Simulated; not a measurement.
# SiCl (quartet): correlated methods under varied settings

What do other methods and options give for SiCl (quartet) at this geometry, and how long do they take?

The runs use an electronic-structure code, Gaussian basis; the settings change from run to run.

9 further runs of the same task are left out: 3 that didn't finish, 6 set aside as unsound or not needed. Runs told in other sessions of the task aren't counted.

## Step 1: The system

The geometry is a PBE0/def2-TZVP stationary point (not a proven minimum) of the parent state, kept for this charge and spin.

2 atoms, charge 0, spin multiplicity 4.

Atoms are counted from 1 here; the program's logs count them from 0.

Bond lengths: Si1–Cl2 2.067 Å.

## Step 2: HF (ROHF)/cc-pVDZ

Input file in.yaml:

```yaml
crystal:
  periodic: [false, false, false]
  atoms:
    - {symbol: Si, position_ang: [0.000000, 0.000000, 0.000000]}
    - {symbol: Cl, position_ang: [0.000000, 0.000000, 2.067100]}
basis:
  gaussian: {orbitals: cc-pVDZ}
magnetization: {spin_polarized: false, initial_magnetization: 3}
hamiltonian: {xc: hf}
output: {forces: true, orbitals: {seedname: orbitals}}
```

Started as:

```bash
$ dft run in.yaml --threads 1 --pin off --events-out ev --progress --plain --max-ram 2393MiB
```

Output:

```text
Functional definition: HF
  name "HF"
  cite "Fock, Z. Phys. 61, 126 (1930) doi:10.1007/BF01340294"
  parent pbe
  exchange = exact_x
  correlation = 0
379 factors; integrals over basis functions are off by at most 1.0e-3 eV
mean field evaluation 1: about -20362.3706 eV, gradient 8.2e0 eV
mean field evaluation 2: about -20362.3743 eV, gradient 8.2e0 eV
mean field evaluation 4: about -20363.4691 eV, gradient 1.9e0 eV
mean field evaluation 8: about -20363.5346 eV, gradient 3.5e-4 eV
mean field -20363.53460942 eV, -748.3460939966 hartree, gradient 1.0e-5 eV, S^2 3.750000; 0 other end points of the search recorded, 0 dependent functions left out
the calculation of the forces begins
reference -20363.53460942 eV, -748.3460939966 hartree; 17, 14 occupied and 19, 22 virtual orbitals, 379 factors
Total energy: -20363.53460942 eV, -748.3460939966 hartree
Atom 0 at     0.000000     0.000000     0.000000 Å, force    -0.000000     0.000000    -0.380968 eV/Å
Atom 1 at     0.000000     0.000000     2.067100 Å, force    -0.000000    -0.000000     0.380968 eV/Å
Dipole moment:     0.000000    -0.000000    -0.370589 e Å
```

It took 0.36 s on 1 thread of Arm Neoverse V1, shared host.

## Step 3: CCSD/6-31G

Input file in.yaml:

```yaml
crystal:
  periodic: [false, false, false]
  atoms:
    - {symbol: Si, position_ang: [0.000000, 0.000000, 0.000000]}
    - {symbol: Cl, position_ang: [0.000000, 0.000000, 2.067100]}
basis:
  gaussian: {orbitals: 6-31G, fitting: {mean_field: def2-universal-jkfit}, point_charges: [{charge: 1.00, position_ang: [4.861, 0.423, -0.195]}]}
magnetization: {spin_polarized: false, initial_magnetization: 3}
hamiltonian: {xc: {name: B3LYP}}
correlation: {method: ccsd, electrons: valence}
accuracy: high
output: {forces: true}
```

The command is unchanged.

Output:

```text
Functional definition: B3LYP
  name "B3LYP"
  cite "Stephens, Devlin, Chabalowski & Frisch, J. Phys. Chem. 98, 11623 (1994) doi:10.1021/j100096a001"
  cite "Becke, Phys. Rev. A 38, 3098 (1988) doi:10.1103/PhysRevA.38.3098"
  cite "Lee, Yang & Parr, Phys. Rev. B 37, 785 (1988) doi:10.1103/PhysRevB.37.785"
  cite "Vosko, Wilk & Nusair, Can. J. Phys. 58, 1200 (1980) doi:10.1139/p80-159"
  parameter a0 = 0.2
  parameter ax = 0.72
  parameter ac = 0.81
  exchange = (1 - a0 - ax)*slater_x + ax*b88_x + a0*exact_x
  correlation = (1 - ac)*vwn_rpa_c + ac*lyp_c
256 factors; integrals over basis functions are off by at most 5.6e-4 eV
mean field evaluation 1: about -20394.9783 eV, gradient 3.3e0 eV
mean field evaluation 2: about -20394.9779 eV, gradient 3.3e0 eV
mean field evaluation 4: about -20395.1094 eV, gradient 1.3e0 eV
mean field evaluation 8: about -20395.1190 eV, gradient 1.9e-2 eV
mean field evaluation 16: about -20395.1190 eV, gradient 1.5e-7 eV
mean field -20395.11895998 eV, -749.5067974711 hartree, gradient 2.8e-8 eV, S^2 3.750000; 0 other end points of the search recorded, 0 dependent functions left out
10 core orbitals not correlated: weight in the atoms' cores, before any rotation towards them, 1.000 or more for the frozen orbitals, at most 0.000 for the correlated occupied ones
reference -20360.97107855 eV, -748.2518859748 hartree; 7, 4 occupied and 9, 12 virtual orbitals, 256 factors
second order -1.65899465 eV of doubles, -0.21011451 eV of singles
cycle   1  -1.98343713 eV  change   -1.2e-1 eV  update   5.2e-2
cycle   2  -2.06677082 eV  change   -8.3e-2 eV  update   1.8e-2
cycle   3  -2.09483836 eV  change   -2.8e-2 eV  update   8.8e-3
cycle   4  -2.09589221 eV  change   -1.1e-3 eV  update   3.2e-3
cycle   5  -2.09581501 eV  change    7.7e-5 eV  update   1.2e-3
cycle   6  -2.09587701 eV  change   -6.2e-5 eV  update   5.0e-4
cycle   7  -2.09591756 eV  change   -4.1e-5 eV  update   2.2e-4
cycle   8  -2.09594114 eV  change   -2.4e-5 eV  update   1.1e-4
cycle   9  -2.09594450 eV  change   -3.4e-6 eV  update   6.4e-5
cycle  10  -2.09593833 eV  change    6.2e-6 eV  update   2.5e-5
cycle  11  -2.09593714 eV  change    1.2e-6 eV  update   9.3e-6
cycle  12  -2.09593905 eV  change   -1.9e-6 eV  update   3.2e-6
cycle  13  -2.09593794 eV  change    1.1e-6 eV  update   1.3e-6
cycle  14  -2.09593812 eV  change   -1.8e-7 eV  update   5.2e-7
cycle  15  -2.09593800 eV  change    1.2e-7 eV  update   2.0e-7
cycle  16  -2.09593806 eV  change   -6.0e-8 eV  update   7.7e-8
cycle  17  -2.09593805 eV  change    1.1e-8 eV  update   3.4e-8
cycle  18  -2.09593803 eV  change    1.3e-8 eV  update   1.6e-8
cycle  19  -2.09593819 eV  change   -1.5e-7 eV  update   4.2e-8
cycle  20  -2.09593821 eV  change   -2.4e-8 eV  update   1.5e-8
cycle  21  -2.09593822 eV  change   -5.7e-9 eV  update   4.4e-9
cycle  22  -2.09593822 eV  change   -1.1e-9 eV  update   2.2e-9
cycle  23  -2.09593822 eV  change  -8.6e-10 eV  update   1.1e-9
the calculation of the forces begins
Total energy: -20363.06701677 eV, -748.3289102837 hartree
Atom 0 at     0.000000     0.000000     0.000000 Å, force    -0.080007    -0.006962    -2.937193 eV/Å
Atom 1 at     0.000000     0.000000     2.067100 Å, force     0.094797     0.008249     2.896288 eV/Å
Dipole moment:    -0.095705    -0.008328    -0.397296 e Å
```

Wall time 4.2 s (1 thread of Arm Neoverse V1, shared host).

From the report: correlation -2.0959 eV; T1 0.026; largest double amplitude 0.06. The orbitals are Kohn-Sham ones, so correlation energy and T1 don't compare with those on Hartree-Fock orbitals.

## Step 4: CCSDT(Q)/B on UHF/6-31G*

Input file in.yaml:

```yaml
crystal:
  periodic: [false, false, false]
  atoms:
    - {symbol: Si, position_ang: [0.000000, 0.000000, 0.000000]}
    - {symbol: Cl, position_ang: [0.000000, 0.000000, 2.067100]}
basis:
  gaussian: {orbitals: "6-31G*"}
magnetization: {spin_polarized: true, initial_magnetization: 3}
correlation: {method: ccsdt_q_b, electrons: outside_noble_gas}
scf: {omitted_lower_state_checks: [cluster_reference]}
```

Same command.

Output:

```text
Functional definition: HF
  name "HF"
  cite "Fock, Z. Phys. 61, 126 (1930) doi:10.1007/BF01340294"
  parent pbe
  exchange = exact_x
  correlation = 0
these checks for a lower state are left out or cut short: cluster_reference
587 factors; integrals over basis functions are off by at most 1.4e-7 eV
mean field evaluation 1: about -20361.0554 eV, gradient 7.8e0 eV
mean field evaluation 2: about -20361.1040 eV, gradient 7.8e0 eV
mean field evaluation 4: about -20362.3581 eV, gradient 2.0e0 eV
mean field evaluation 8: about -20362.5146 eV, gradient 1.9e-1 eV
mean field evaluation 16: about -20362.5157 eV, gradient 2.6e-6 eV
mean field -20362.51569347 eV, -748.3086495261 hartree, gradient 2.6e-6 eV, S^2 3.753494; 0 other end points of the search recorded, 0 dependent functions left out
10 core orbitals not correlated: weight in the atoms' cores, before any rotation towards them, 1.000 or more for the frozen orbitals, at most 0.000 for the correlated occupied ones
reference -20362.51569347 eV, -748.3086495261 hartree; 7, 4 occupied and 21, 24 virtual orbitals, 587 factors
second order -4.35036038 eV of doubles, -0.00000000 eV of singles
cycle   1  -4.73537374 eV  change   -3.9e-1 eV  update   6.2e-2
cycle   2  -4.96495985 eV  change   -2.3e-1 eV  update   2.9e-2
cycle   3  -5.06628178 eV  change   -1.0e-1 eV  update   2.0e-2
cycle   4  -5.04998402 eV  change    1.6e-2 eV  update   8.2e-3
cycle   5  -5.05496622 eV  change   -5.0e-3 eV  update   4.0e-3
cycle   6  -5.05785553 eV  change   -2.9e-3 eV  update   1.7e-3
cycle   7  -5.05754268 eV  change    3.1e-4 eV  update   8.0e-4
cycle   8  -5.05761313 eV  change   -7.0e-5 eV  update   2.8e-4
cycle   9  -5.05767099 eV  change   -5.8e-5 eV  update   1.3e-4
cycle  10  -5.05758130 eV  change    9.0e-5 eV  update   5.7e-5
cycle  11  -5.05763165 eV  change   -5.0e-5 eV  update   2.4e-5
cycle  12  -5.05763399 eV  change   -2.3e-6 eV  update   8.6e-6
cycle  13  -5.05763605 eV  change   -2.1e-6 eV  update   4.6e-6
cycle  14  -5.05763844 eV  change   -2.4e-6 eV  update   2.3e-6
cycle  15  -5.05763906 eV  change   -6.2e-7 eV  update   1.3e-6
perturbative correction -0.00712499 eV, -0.0002618386 hartree
Total energy: -20367.58045752 eV, -748.4947761721 hartree
Checks for a lower state left out: cluster_reference
```

It took 8.5 s on 1 thread of Arm Neoverse V1, shared host.

From the report: ⟨S²⟩ of the determinant 3.753 (pure quartet: 3.75); correlation -5.0648 eV; T1 0.021; largest double amplitude 0.05.

## Step 5: CCSDT on ROHF/cc-pVDZ

Input file in.yaml:

```yaml
crystal:
  periodic: [false, false, false]
  atoms:
    - {symbol: Si, position_ang: [0.000000, 0.000000, 0.000000]}
    - {symbol: Cl, position_ang: [0.000000, 0.000000, 2.067100]}
basis:
  gaussian: {orbitals: cc-pVDZ}
magnetization: {spin_polarized: false, initial_magnetization: 3}
hamiltonian: {pseudopotentials: {relativity: scalar}}
correlation: {method: ccsdt, electrons: outside_noble_gas}
output: {forces: true}
```

Same command.

Output:

```text
Functional definition: HF
  name "HF"
  cite "Fock, Z. Phys. 61, 126 (1930) doi:10.1007/BF01340294"
  parent pbe
  exchange = exact_x
  correlation = 0
672 factors; integrals over basis functions are off by at most 1.3e-7 eV
mean field evaluation 1: about -20410.9587 eV, gradient 8.1e0 eV
mean field evaluation 2: about -20410.9625 eV, gradient 8.1e0 eV
mean field evaluation 4: about -20412.0461 eV, gradient 1.9e0 eV
mean field evaluation 8: about -20412.1148 eV, gradient 3.7e-4 eV
mean field evaluation 16: about -20412.1095 eV, gradient 2.1e-1 eV
mean field evaluation 32: about -20409.3468 eV, gradient 3.8e-2 eV
mean field evaluation 64: about -20408.2549 eV, gradient 7.0e-1 eV
mean field evaluation 96: about -20412.1148 eV, gradient 7.0e-3 eV
mean field evaluation 128: about -20408.2708 eV, gradient 6.0e-3 eV
mean field -20412.11479268 eV, -750.1313828027 hartree, gradient 2.7e-6 eV, S^2 3.750000; 3 other end points of the search recorded, 0 dependent functions left out
determinant -20412.11479268 eV, -750.1313828027 hartree, with singles and doubles -20417.36417954 eV, -750.3242942115 hartree
determinant -20409.34671775 eV, -750.0296579251 hartree, with singles and doubles -20415.00653663 eV, -750.2376524328 hartree
10 core orbitals not correlated: weight in the atoms' cores, before any rotation towards them, 1.000 or more for the frozen orbitals, at most 0.000 for the correlated occupied ones
reference -20412.11479268 eV, -750.1313828027 hartree; 7, 4 occupied and 19, 22 virtual orbitals, 672 factors
second order -4.65324632 eV of doubles, -0.02438343 eV of singles
cycle   1  -5.06010316 eV  change   -3.8e-1 eV  update   6.6e-2
cycle   2  -5.28865710 eV  change   -2.3e-1 eV  update   3.2e-2
cycle   3  -5.40054943 eV  change   -1.1e-1 eV  update   2.3e-2
cycle   4  -5.38597566 eV  change    1.5e-2 eV  update   9.7e-3
cycle   5  -5.39381320 eV  change   -7.8e-3 eV  update   4.6e-3
cycle   6  -5.39797891 eV  change   -4.2e-3 eV  update   2.0e-3
cycle   7  -5.39741510 eV  change    5.6e-4 eV  update   9.3e-4
cycle   8  -5.39734114 eV  change    7.4e-5 eV  update   3.5e-4
cycle   9  -5.39741725 eV  change   -7.6e-5 eV  update   1.7e-4
cycle  10  -5.39736346 eV  change    5.4e-5 eV  update   7.5e-5
cycle  11  -5.39743407 eV  change   -7.1e-5 eV  update   3.0e-5
cycle  12  -5.39742697 eV  change    7.1e-6 eV  update   1.1e-5
cycle  13  -5.39742522 eV  change    1.7e-6 eV  update   5.1e-6
cycle  14  -5.39742723 eV  change   -2.0e-6 eV  update   2.8e-6
cycle  15  -5.39742823 eV  change   -9.9e-7 eV  update   1.7e-6
cycle  16  -5.39742874 eV  change   -5.1e-7 eV  update   9.3e-7
the calculation of the forces begins
Total energy: -20417.51222142 eV, -750.3297346503 hartree
Relativity: scalar
Atom 0 at     0.000000     0.000000     0.000000 Å, force     0.000000    -0.000000    -0.820885 eV/Å
Atom 1 at     0.000000     0.000000     2.067100 Å, force    -0.000000    -0.000000     0.820885 eV/Å
Dipole moment:    -0.000000    -0.000000    -0.195238 e Å
```

Wall time 24 s (1 thread of Arm Neoverse V1, shared host); peak memory 0.37 GiB.

From the report: correlation -5.3974 eV; T1 0.026; largest double amplitude 0.06.

## Step 6: CCSDT(Q)/B on ROHF/cc-pVDZ

Input file in.yaml:

```yaml
crystal:
  periodic: [false, false, false]
  atoms:
    - {symbol: Si, position_ang: [0.000000, 0.000000, 0.000000]}
    - {symbol: Cl, position_ang: [0.000000, 0.000000, 2.067100]}
basis:
  gaussian: {orbitals: cc-pVDZ}
magnetization: {spin_polarized: false, initial_magnetization: 3}
correlation: {method: ccsdt_q_b, electrons: outside_noble_gas}
scf: {lower_state_search: light}
```

Launched as before.

Output:

```text
Functional definition: HF
  name "HF"
  cite "Fock, Z. Phys. 61, 126 (1930) doi:10.1007/BF01340294"
  parent pbe
  exchange = exact_x
  correlation = 0
672 factors; integrals over basis functions are off by at most 1.3e-7 eV
mean field evaluation 1: about -20362.3706 eV, gradient 8.2e0 eV
mean field evaluation 2: about -20362.3744 eV, gradient 8.2e0 eV
mean field evaluation 4: about -20363.4693 eV, gradient 1.9e0 eV
mean field evaluation 8: about -20363.5347 eV, gradient 3.5e-4 eV
mean field evaluation 16: about -20363.5294 eV, gradient 2.0e-1 eV
mean field evaluation 32: about -20360.7173 eV, gradient 3.8e-2 eV
mean field evaluation 64: about -20359.6560 eV, gradient 7.1e-1 eV
mean field evaluation 96: about -20363.5347 eV, gradient 1.7e-3 eV
mean field evaluation 128: about -20359.6718 eV, gradient 2.8e-4 eV
mean field -20363.53471820 eV, -748.3460979943 hartree, gradient 2.6e-6 eV, S^2 3.750000; 3 other end points of the search recorded, 0 dependent functions left out
determinant -20363.53471820 eV, -748.3460979943 hartree, with singles and doubles -20368.77550332 eV, -748.5386932952 hartree
determinant -20360.71724477 eV, -748.2425577553 hartree, with singles and doubles -20366.37837952 eV, -748.4506006201 hartree
10 core orbitals not correlated: weight in the atoms' cores, before any rotation towards them, 1.000 or more for the frozen orbitals, at most 0.000 for the correlated occupied ones
reference -20363.53471820 eV, -748.3460979943 hartree; 7, 4 occupied and 19, 22 virtual orbitals, 672 factors
second order -4.64614975 eV of doubles, -0.02402819 eV of singles
cycle   1  -5.05275916 eV  change   -3.8e-1 eV  update   6.6e-2
cycle   2  -5.28076386 eV  change   -2.3e-1 eV  update   3.2e-2
cycle   3  -5.39094123 eV  change   -1.1e-1 eV  update   2.3e-2
cycle   4  -5.37664905 eV  change    1.4e-2 eV  update   9.6e-3
cycle   5  -5.38430173 eV  change   -7.7e-3 eV  update   4.6e-3
cycle   6  -5.38838591 eV  change   -4.1e-3 eV  update   2.0e-3
cycle   7  -5.38785895 eV  change    5.3e-4 eV  update   9.3e-4
cycle   8  -5.38778706 eV  change    7.2e-5 eV  update   3.4e-4
cycle   9  -5.38785999 eV  change   -7.3e-5 eV  update   1.7e-4
cycle  10  -5.38780671 eV  change    5.3e-5 eV  update   7.4e-5
cycle  11  -5.38787607 eV  change   -6.9e-5 eV  update   2.9e-5
cycle  12  -5.38786948 eV  change    6.6e-6 eV  update   1.1e-5
cycle  13  -5.38786789 eV  change    1.6e-6 eV  update   4.8e-6
cycle  14  -5.38786977 eV  change   -1.9e-6 eV  update   2.6e-6
cycle  15  -5.38787077 eV  change   -1.0e-6 eV  update   1.6e-6
cycle  16  -5.38787129 eV  change   -5.2e-7 eV  update   8.8e-7
perturbative correction -0.01095028 eV, -0.0004024153 hartree
Total energy: -20368.93353976 eV, -748.5445010273 hartree
```

Wall time 8.5 s (1 thread of Arm Neoverse V1, shared host).

From the report: correlation -5.3988 eV; T1 0.026; largest double amplitude 0.06.

## Step 7: The runs in one table

Where basis and cores are those of an earlier UCCSDT(Q)/cc-pVDZ run (-20368.9349 eV), and the records show the same count of frozen orbitals and kind of state, the miss against it is given; a blank cell means that this couldn't be shown.

| level | correlated | functions | energy (eV) | from UCCSDT(Q) (meV) | time |
| --- | --- | --- | --- | --- | --- |
| HF (ROHF)/cc-pVDZ |  | 36 | -20363.5346 | 5400.3 | 0.36 s |
| CCSD/6-31G (beside a point charge, on B3LYP orbitals) | valence | 26 | -20363.0670 |  | 4.2 s |
| CCSDT(Q)/B on UHF/6-31G* | outside noble gas | 38 | -20367.5805 |  | 8.5 s |
| CCSDT on ROHF/cc-pVDZ (relativity set) | outside noble gas | 36 | -20417.5122 |  | 24 s |
| CCSDT(Q)/B on ROHF/cc-pVDZ | outside noble gas | 36 | -20368.9335 | 1.4 | 8.5 s |

## Step 8: Results

```
quantity                                         value
    runs                                             5
quickest                     HF (ROHF)/cc-pVDZ, 0.36 s
 slowest  CCSDT on ROHF/cc-pVDZ (relativity set), 24 s
```

In words: Total energies in different bases, with other cores or another treatment of relativity can't be set against each other. CCSDT on ROHF/cc-pVDZ (relativity set) took 65 times as long as HF (ROHF)/cc-pVDZ; the jobs differ in more than the method. Hartree-Fock, CASSCF and CASCI lack dynamic correlation by design.
